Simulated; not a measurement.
Results of HSE06 (plane waves, PAW) for rock-salt BaSe.

Settings: plane-wave cutoff 460 eV, 8×8×8 k mesh, Fermi–Dirac smearing 0.01 eV, scalar-relativistic PAW data made under PBE.

Equation-of-state points:

```json
[
 {"V (Å³/atom)": "34.625", "E − E_lowest (meV/atom)": "12.77"},
 {"V (Å³/atom)": "35.276", "E − E_lowest (meV/atom)": "5.29"},
 {"V (Å³/atom)": "36.448", "E − E_lowest (meV/atom)": "0.00"},
 {"V (Å³/atom)": "37.359", "E − E_lowest (meV/atom)": "2.21"},
 {"V (Å³/atom)": "38.270", "E − E_lowest (meV/atom)": "9.19"}
]
```

Problem. Fit the third-order Birch–Murnaghan equation and give B0 and B′.

Solution. V0 = 36.515 Å³/atom, B0 = 38.0 GPa, B′ = 4.4 (fit to the energies at full precision).

Measured, for comparison: equilibrium volume per atom 35.85 Å³/atom (room temperature, not corrected to a static lattice; as tabulated in Lucero et al. (2012), arXiv:1111.4515). Computed less measured: equilibrium volume per atom +1.8 %.

Spin–orbit coupling is not included.
